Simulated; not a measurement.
CH$_{3}$NOS, singlet: at a first-order saddle point.

The input file, in.yaml:

```yaml
crystal:
  periodic: [false, false, false]
  atoms:
    - {symbol: H, position_ang: [1.044754, -0.528357, -1.031966]}
    - {symbol: O, position_ang: [0.838724, -1.047544, 0.146641]}
    - {symbol: C, position_ang: [0.027478, -0.061168, 0.046911]}
    - {symbol: S, position_ang: [-1.089830, 0.413230, 1.292426]}
    - {symbol: N, position_ang: [0.197440, 0.490982, -1.118989]}
    - {symbol: H, position_ang: [-0.712698, -0.556973, 2.138789]}
    - {symbol: H, position_ang: [-0.305768, 1.289829, -1.473712]}
basis:
  gaussian: {orbitals: def2-TZVPP}
hamiltonian: {xc: pbe}
correlation: {method: rpa}
```

Launched with

```bash
dft run in.yaml --threads 2 --pin off --events-out ev --progress --plain --max-ram 4352MiB
```

What the program printed:

```
Functional definition: PBE
  name "PBE"
  cite "Perdew, Burke & Ernzerhof, Phys. Rev. Lett. 77, 3865 (1996) doi:10.1103/PhysRevLett.77.3865"
  parent pbe
  parameter kappa = 0.804
  parameter beta = 0.06672455060314922
  exchange = pbe_x(kappa = kappa, mu = beta*pi^2/3)
  correlation = pbe_c(beta = beta)
1076 factors; integrals over basis functions are off by at most 8.7e-4 eV
mean field evaluation 1: about -15438.1480 eV, gradient 7.6e1 eV
mean field evaluation 2: about -15438.1430 eV, gradient 7.6e1 eV
mean field evaluation 4: about -15446.3421 eV, gradient 3.4e1 eV
mean field evaluation 8: about -15449.5048 eV, gradient 9.2e-1 eV
mean field evaluation 16: about -15449.5055 eV, gradient 1.5e-3 eV
mean field evaluation 32: about -15427.9683 eV, gradient 6.0e1 eV
mean field -15449.50554159 eV, -567.7588566025 hartree, gradient 1.7e-6 eV, S^2 0.000000; 0 other end points of the search recorded, 0 dependent functions left out
8 core orbitals not correlated: weight in the atoms' cores, before any rotation towards them, 1.000 or more for the frozen orbitals, at most 0.000 for the correlated occupied ones
reference -15412.71225159 eV, -566.4067281344 hartree; 12, 12 occupied and 157, 157 virtual orbitals, 1076 factors
Total energy: -15446.65204791 eV, -567.6539926437 hartree
```

The run took about 4.2 s on 2 CPU threads of an Arm Neoverse V1 (shared host).
